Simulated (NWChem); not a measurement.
**C2H6O (ethanol) at 6 levels**

Wanted: a comparison of 6 runs (B3LYP/cc-pVDZ, TPSS/cc-pVDZ, revPBE/cc-pVDZ, BLYP/cc-pVDZ, PBE0/cc-pVDZ, r2SCAN/cc-pVDZ) of C2H6O (ethanol). 

The calculation is run with NWChem 7.3.0.

1 further run of the same task is left out (set aside as unsound or not needed).

**Experimental background.**

The OH-stretch overtones were measured at 298 K on vapour in nitrogen at 654 torr, by broadband cavity-enhanced absorption at 1 nm resolution. The fifth overtone (6←0) has two bands, centred at 512.49 and 516.80 nm, and the sixth (7←0) has two at 450.88 and 454.84 nm [3]. The pairs may reflect the trans and gauche conformers. Anharmonicity places these levels roughly 15 to 20 % below the same multiples of the harmonic OH frequency.

In the binding-energy spectrum from electron momentum spectroscopy, the first ionisation band of the gas lies at 10.7 eV and is assigned to the highest occupied orbitals of both conformers [4]. At a resolution of about 1.2 eV it is a value for the conformer mixture, and cannot test the small difference between the two forms.

The lower modes come from ices, so they include a matrix shift of either sign. For ethanol diluted in CO ice at 15 K, infrared transmission gives the CC stretch at 884.7 cm⁻¹, the CH₃ rock at 1084.8 cm⁻¹ and a CH₃ symmetric deformation peak at 1372.1 cm⁻¹ [1].

A band at 1030 cm⁻¹, seen by reflection–absorption infrared spectroscopy at 10 K, is assigned to ν₁₁ of CH₃CH₂¹⁸OH formed in an ice of C₂H₂, ¹⁸O₂ and H [2]. It should be compared only with a calculation for the ¹⁸O species.

Most doubtful is a second peak in CO ice, at 1396.2 cm⁻¹, also tabulated as CH₃ symmetric deformation [1]; CH₂ wagging falls in the same region and may contribute.

Sources

[1] "Infrared spectra of complex organic molecules in astronomically relevant ice matrices. I. Acetaldehyde, ethanol, and dimethyl ether" (2017, arXiv:1712.04796)
[2] "Formation of complex molecules in translucent clouds: Acetaldehyde, vinyl alcohol, ketene, and ethanol via nonenergetic processing of C2H2 ice" (2020, arXiv:2002.06971)
[3] "Absorption cross-sections for the 5th and 6th vibrational overtones in a series of short chained alcohols using incoherent broadband cavity enhanced-absorption spectroscopy (IBBCEAS)" (2024, arXiv:2411.12695)
[4] "Hyperconjugative Effect on the Electronic Wavefunctions of Ethanol" (2008, arXiv:0808.4072)

The runs below aren't set against these values.

**1. The molecule**

The species is C2H6O (9 atoms), meant as a singlet with charge 0. SMILES: `CCO`. The shape is that of a PBE0-D4/def2-TZVP optimisation. This is one conformer, not always the lowest.

Bond lengths: C1–C2 1.513 Å, C2–O3 1.413 Å, C1–H4 1.093 Å, C1–H5 1.092 Å, C1–H6 1.095 Å, C2–H7 1.093 Å, C2–H8 1.099 Å, O3–H9 0.961 Å. Some angles: C1–C2–O3 112.9°, C1–C2–H7 110.3°, C1–C2–H8 110.2°, O3–C2–H7 105.5°, O3–C2–H8 110.8°, C2–C1–H4 110.8°, C2–C1–H5 110.6°, C2–C1–H6 111.1°, C2–O3–H9 108.2°, H7–C2–H8 107.0°.

**2. Energy and forces at B3LYP/cc-pVDZ (run 1)**

sp.nw reads:

```
start sp
title "C2H6O"
memory total 2200 mb
geometry units angstroms noautosym nocenter noautoz
C    -0.536400    0.571600   -0.468400
C     0.307400   -0.600000   -0.015300
O     1.205500   -0.261400    1.021600
H    -1.182000    0.285400   -1.302900
H     0.097600    1.400900   -0.789000
H    -1.181600    0.928100    0.340800
H     0.932300   -0.956600   -0.837500
H    -0.337800   -1.437600    0.285600
H     0.695000    0.069600    1.765000
end
basis spherical bse
* library cc-pVDZ
end
dft
xc b3lyp
grid xfine
convergence energy 1e-08
maxiter 100
mulliken
print low
end
task dft gradient
```

The run is started by

```sh
$ nwchem sp.nw > sp.out
```

The program printed:

```text
[...]
 d= 0,ls=0.0,diis     1   -154.9943199691 -2.37D+02  1.15D-02  4.42D-01     3.6
[...]
 d= 0,ls=0.0,diis     8   -155.0433887008 -3.66D-09  1.40D-06  2.07D-08    25.4
         Total DFT energy =     -155.043388700809
      One electron energy =     -372.145121400673
           Coulomb energy =      156.864208200192
    Exchange-Corr. energy =      -21.730121533300
 Nuclear repulsion energy =       81.967646032972
[...]
      Total Density - Mulliken Population Analysis
     ---------------------------------------------
    Atom       Charge   Shell Charges
 -----------   ------   -------------------------------------------------------
    1 C    6     6.04   2.01  0.66  0.35  2.13  0.83  0.05
    2 C    6     5.88   2.01  0.68  0.34  2.06  0.67  0.12
    3 O    8     8.27   2.01  0.84  0.86  2.87  1.67  0.01
    4 H    1     0.99   0.75  0.21  0.03
    5 H    1     0.97   0.75  0.20  0.03
    6 H    1     0.99   0.75  0.21  0.03
    7 H    1     0.98   0.77  0.19  0.03
    8 H    1     1.00   0.77  0.21  0.03
    9 H    1     0.87   0.71  0.09  0.08
[...]
                         DFT ENERGY GRADIENTS
    atom               coordinates                        gradient
                 x          y          z           x          y          z
   1 C      -1.013649   1.080167  -0.885148   -0.000223   0.001392   0.001087
   2 C       0.580902  -1.133836  -0.028913    0.000268  -0.001498  -0.003419
   3 O       2.278065  -0.493974   1.930544   -0.010432   0.000771   0.001614
   4 H      -2.233656   0.539328  -2.462124    0.004284   0.001165   0.005100
   5 H       0.184437   2.647317  -1.490994   -0.003683  -0.005210   0.001661
   6 H      -2.232900   1.753855   0.644019    0.003907  -0.002311  -0.004816
   7 H       1.761792  -1.807712  -1.582646   -0.003661   0.002414   0.004926
   8 H      -0.638349  -2.716670   0.539706    0.004594   0.005546  -0.000729
   9 H       1.313360   0.131525   3.335366    0.004946  -0.002269  -0.005423
 Task  times  cpu:       31.5s     wall:       31.5s
[...]
```

It took 32 s on 1 thread of Intel Xeon Platinum 8488C (Sapphire Rapids), shared host; peak memory 0.14 GiB.

**3. Energy and gradient at TPSS/cc-pVDZ (run 2)**

c2h6o.nw reads:

```
echo
start c2h6o
title "C2H6O TPSS"
memory stack 880 mb heap 220 mb global 1100 mb
charge 0

geometry units angstrom noautosym nocenter noautoz
   C       -0.536400       0.571600      -0.468400
   C        0.307400      -0.600000      -0.015300
   O        1.205500      -0.261400       1.021600
   H       -1.182000       0.285400      -1.302900
   H        0.097600       1.400900      -0.789000
   H       -1.181600       0.928100       0.340800
   H        0.932300      -0.956600      -0.837500
   H       -0.337800      -1.437600       0.285600
   H        0.695000       0.069600       1.765000
end

basis spherical bse
   C library cc-pVDZ
   O library cc-pVDZ
   H library cc-pVDZ
end

dft
   xc xtpss03 ctpss03
   mult 1
   grid xfine
   convergence energy 1e-08
   iterations 100
   mulliken
   print low
end

task dft gradient
```

The run is started by

```sh
$ nwchem c2h6o.nw > c2h6o.out
```

The program printed:

```text
[...]
 d= 0,ls=0.0,diis     1   -155.0128319812 -2.37D+02  1.32D-02  4.15D-01     5.0
[...]
 d= 0,ls=0.0,diis     8   -155.0638829223 -3.69D-09  3.17D-06  9.37D-08    33.6
         Total DFT energy =     -155.063882922290
      One electron energy =     -372.126427739345
           Coulomb energy =      156.853625837754
    Exchange-Corr. energy =      -21.758727053672
 Nuclear repulsion energy =       81.967646032972
[...]
      Total Density - Mulliken Population Analysis
     ---------------------------------------------
    Atom       Charge   Shell Charges
 -----------   ------   -------------------------------------------------------
    1 C    6     6.06   2.01  0.67  0.38  2.12  0.84  0.05
    2 C    6     5.90   2.01  0.68  0.36  2.06  0.68  0.12
    3 O    8     8.27   2.01  0.85  0.87  2.86  1.67  0.01
    4 H    1     0.98   0.76  0.19  0.03
    5 H    1     0.97   0.76  0.18  0.03
    6 H    1     0.98   0.76  0.19  0.03
    7 H    1     0.97   0.78  0.17  0.03
    8 H    1     1.00   0.78  0.19  0.03
    9 H    1     0.87   0.71  0.08  0.08
[...]
                         DFT ENERGY GRADIENTS
    atom               coordinates                        gradient
                 x          y          z           x          y          z
   1 C      -1.013649   1.080167  -0.885148    0.000552   0.000157   0.001520
   2 C       0.580902  -1.133836  -0.028913    0.003443   0.000419  -0.000699
   3 O       2.278065  -0.493974   1.930544   -0.019940   0.001874   0.003006
   4 H      -2.233656   0.539328  -2.462124    0.005366   0.001757   0.006560
   5 H       0.184437   2.647317  -1.490994   -0.004836  -0.006446   0.002148
   6 H      -2.232900   1.753855   0.644019    0.004859  -0.002724  -0.006231
   7 H       1.761792  -1.807712  -1.582646   -0.005017   0.002625   0.005668
   8 H      -0.638349  -2.716670   0.539706    0.005940   0.007002  -0.001281
   9 H       1.313360   0.131525   3.335366    0.009633  -0.004662  -0.010690
 Task  times  cpu:       43.1s     wall:       43.1s
[...]
```

It took 44 s on 1 thread of Intel Xeon Platinum 8488C (Sapphire Rapids), shared host; peak memory 0.14 GiB.

**4. Energy and gradient at revPBE/cc-pVDZ (run 3)**

c2h6o.nw reads:

```
start c2h6o
title "C2H6O"
memory total 2200 mb
charge 0

geometry units angstroms noautosym nocenter noautoz
  C     -0.536400     0.571600    -0.468400
  C      0.307400    -0.600000    -0.015300
  O      1.205500    -0.261400     1.021600
  H     -1.182000     0.285400    -1.302900
  H      0.097600     1.400900    -0.789000
  H     -1.181600     0.928100     0.340800
  H      0.932300    -0.956600    -0.837500
  H     -0.337800    -1.437600     0.285600
  H      0.695000     0.069600     1.765000
end

basis spherical bse
  * library cc-pVDZ
end

dft
  xc revpbe cpbe96
  grid xfine
  convergence energy 1e-08
  iterations 100
  mulliken
  print low
end

task dft gradient
```

The run is started by

```sh
$ nwchem c2h6o.nw > c2h6o.out
```

The program printed:

```text
[...]
 d= 0,ls=0.0,diis     1   -154.9385348583 -2.37D+02  1.47D-02  4.85D-01     3.7
[...]
 d= 0,ls=0.0,diis     8   -154.9905450134 -6.01D-09  4.25D-06  1.50D-07    25.6
         Total DFT energy =     -154.990545013386
      One electron energy =     -372.097471761296
           Coulomb energy =      156.807006102689
    Exchange-Corr. energy =      -21.667725387751
 Nuclear repulsion energy =       81.967646032972
[...]
      Total Density - Mulliken Population Analysis
     ---------------------------------------------
    Atom       Charge   Shell Charges
 -----------   ------   -------------------------------------------------------
    1 C    6     6.05   2.01  0.66  0.38  2.12  0.83  0.04
    2 C    6     5.90   2.01  0.68  0.36  2.06  0.67  0.11
    3 O    8     8.24   2.01  0.84  0.87  2.85  1.66  0.01
    4 H    1     0.99   0.75  0.20  0.03
    5 H    1     0.97   0.75  0.19  0.03
    6 H    1     0.99   0.75  0.20  0.03
    7 H    1     0.98   0.77  0.18  0.03
    8 H    1     1.00   0.77  0.20  0.03
    9 H    1     0.88   0.72  0.08  0.08
[...]
                         DFT ENERGY GRADIENTS
    atom               coordinates                        gradient
                 x          y          z           x          y          z
   1 C      -1.013649   1.080167  -0.885148    0.000021   0.001978   0.001608
   2 C       0.580902  -1.133836  -0.028913    0.002239  -0.003055  -0.004256
   3 O       2.278065  -0.493974   1.930544   -0.021882   0.002366   0.002652
   4 H      -2.233656   0.539328  -2.462124    0.007309   0.002034   0.008778
   5 H       0.184437   2.647317  -1.490994   -0.006229  -0.008917   0.003126
   6 H      -2.232900   1.753855   0.644019    0.006780  -0.003894  -0.008008
   7 H       1.761792  -1.807712  -1.582646   -0.006710   0.004301   0.008816
   8 H      -0.638349  -2.716670   0.539706    0.008195   0.010071  -0.001552
   9 H       1.313360   0.131525   3.335366    0.010277  -0.004883  -0.011163
 Task  times  cpu:       31.5s     wall:       31.5s
[...]
```

Run time: 32 s. Hardware: 1 thread of Intel Xeon Platinum 8488C (Sapphire Rapids), shared host; peak memory 0.14 GiB.

Runs 4 to 5 aren't shown in full; the table further down has their settings and results.

**5. Energy and forces at r2SCAN/cc-pVDZ (run 6)**

run.py reads:

```python
from ase import Atoms
from ase.calculators.nwchem import NWChem

atoms = Atoms(['C', 'C', 'O', 'H', 'H', 'H', 'H', 'H', 'H'], positions=[
    [-0.536400, 0.571600, -0.468400],
    [0.307400, -0.600000, -0.015300],
    [1.205500, -0.261400, 1.021600],
    [-1.182000, 0.285400, -1.302900],
    [0.097600, 1.400900, -0.789000],
    [-1.181600, 0.928100, 0.340800],
    [0.932300, -0.956600, -0.837500],
    [-0.337800, -1.437600, 0.285600],
    [0.695000, 0.069600, 1.765000],
])

calc = NWChem(
    label='c2h6o',
    theory='dft',
    memory='2200 mb',
    basis='cc-pVDZ',
    basispar='spherical bse',
    dft={'xc': 'r2scan', 'mult': '1', 'grid': 'xfine', 'convergence': 'energy 1e-08', 'iterations': '100', 'mulliken': None},
)
atoms.calc = calc

forces = atoms.get_forces()
print("Total energy (eV):", round(atoms.get_potential_energy(), 6))
print("forces (eV/A):")
for s, f in zip(atoms.symbols, forces):
    print(f"{s:2s} {f[0]:10.5f} {f[1]:10.5f} {f[2]:10.5f}")
print("dipole (e A):", atoms.get_dipole_moment().round(4))
```

The run is started by

```sh
$ export ASE_NWCHEM_COMMAND="nwchem PREFIX.nwi > PREFIX.nwo"
$ python run.py
```

The program printed:

```text
Total energy (eV): -4216.448041
forces (eV/A):
C     0.06099   -0.13740   -0.01486
C    -0.07909    0.17900    0.19556
O     0.58734   -0.03384   -0.12789
H    -0.20533   -0.05764   -0.24405
H     0.18990    0.24852   -0.07713
H    -0.18183    0.10367    0.23685
H     0.19499   -0.11472   -0.24122
H    -0.25367   -0.29367    0.03888
H    -0.31342    0.10608    0.23387
dipole (e A): [-0.3101  0.0502  0.0256]
```

The calculator wrote c2h6o.nwi:

```
title "c2h6o"

permanent_dir c2h6o

scratch_dir c2h6o

start c2h6o

geometry units angstrom nocenter noautosym noautoz
  C  -5.3639999999999999e-01 5.7160000000000000e-01 -4.6839999999999998e-01
  C  3.0740000000000001e-01 -5.9999999999999998e-01 -1.5299999999999999e-02
  O  1.2055000000000000e+00 -2.6140000000000002e-01 1.0216000000000001e+00
  H  -1.1819999999999999e+00 2.8539999999999999e-01 -1.3028999999999999e+00
  H  9.7600000000000006e-02 1.4009000000000000e+00 -7.8900000000000003e-01
  H  -1.1816000000000000e+00 9.2810000000000004e-01 3.4079999999999999e-01
  H  9.3230000000000002e-01 -9.5660000000000001e-01 -8.3750000000000002e-01
  H  -3.3779999999999999e-01 -1.4376000000000000e+00 2.8560000000000002e-01
  H  6.9499999999999995e-01 6.9599999999999995e-02 1.7649999999999999e+00
end

memory 2200 mb

basis spherical bse noprint
   * library cc-pVDZ
end

dft
  xc r2scan
  mult 1
  grid xfine
  convergence energy 1e-08
  iterations 100
  mulliken
end

task dft gradient
```

c2h6o.nwo:

```text
Northwest Computational Chemistry Package (NWChem) 7.3.0
             --------------------------------------------------------

           Job information
           ---------------

    nwchem branch   = 7.3.0
    use scalapack   = T
    input           = c2h6o.nwi
    prefix          = c2h6o.
    data base       = c2h6o/c2h6o.db
    status          = startup
    nproc           =        1

           Memory information
           ------------------

    heap     =     72089594 doubles =      550.0 Mbytes
    stack    =     72089599 doubles =      550.0 Mbytes
    global   =    144179200 doubles =     1100.0 Mbytes (distinct from heap & stack)
    total    =    288358393 doubles =     2200.0 Mbytes
    verify   = yes
    hardfail = no

[... 106 lines left out ...]
  convergence criterion.
[... 37 lines left out ...]
          Spatial weights used:  Erf1
[... 72 lines left out ...]
         Total DFT energy =     -154.951608768358
[... 3 lines left out ...]
 Nuclear repulsion energy =       81.967646032972
[... 573 lines left out ...]
          Convergence on gradient requested:  5.00D-04
[... 24 lines left out ...]
          total energy or number of iterations.
[... 26 lines left out ...]
                         DFT ENERGY GRADIENTS

    atom               coordinates                        gradient
                 x          y          z           x          y          z
   1 C      -1.013649   1.080167  -0.885148   -0.001186   0.002672   0.000289
   2 C       0.580902  -1.133836  -0.028913    0.001538  -0.003481  -0.003803
   3 O       2.278065  -0.493974   1.930544   -0.011422   0.000658   0.002487
[... 5 lines of this table left out ...]
   9 H       1.313360   0.131525   3.335366    0.006095  -0.002063  -0.004548

                 ----------------------------------------
                 |  Time  |  1-e(secs)   |  2-e(secs)   |
                 ----------------------------------------
                 |  CPU   |       0.01   |       1.59   |
                 ----------------------------------------
                 |  WALL  |       0.01   |       1.59   |
                 ----------------------------------------

 Task  times  cpu:       42.3s     wall:       42.3s
 Total times  cpu:       42.3s     wall:       42.3s
```

Run time: 44 s. Hardware: 1 thread of Intel Xeon Platinum 8488C (Sapphire Rapids), shared host; peak memory 0.14 GiB.

**6. Overview of the runs**

```
run           level  energy (Eh)  largest force (eV/Å)  wall time
  1   B3LYP/cc-pVDZ  -155.043389                 0.544       32 s
  2    TPSS/cc-pVDZ  -155.063883                 1.041       44 s
  3  revPBE/cc-pVDZ  -154.990545                 1.140       32 s
  4    BLYP/cc-pVDZ  -154.966063                 1.198       32 s
  5    PBE0/cc-pVDZ  -154.863208                 0.475       33 s
  6  r2SCAN/cc-pVDZ  -154.951609                 0.602       44 s
```

**7. Summary of results**

| quantity | value |
| --- | --- |
| run 6: total energy | -154.95161 Eh |
| run 6: dipole moment | 1.51 D |
| run 6: HOMO energy | -6.12 eV |
| run 6: LUMO energy | 1.69 eV |
| run 6: HOMO–LUMO gap | 7.81 eV |
| run 6: largest force on an atom | 0.602 eV/Å |

**Reading.** Over runs 4, 5, 6 the dipole moment (its size) runs from 1.40 D (BLYP/cc-pVDZ) to 1.54 D (PBE0/cc-pVDZ). Over runs 4, 5, 6 the HOMO–LUMO gap runs from 6.47 eV (BLYP/cc-pVDZ) to 9.34 eV (PBE0/cc-pVDZ). Totals of different functionals can't be ranked against each other. All runs together took 3.6 min, the longest 44 s.
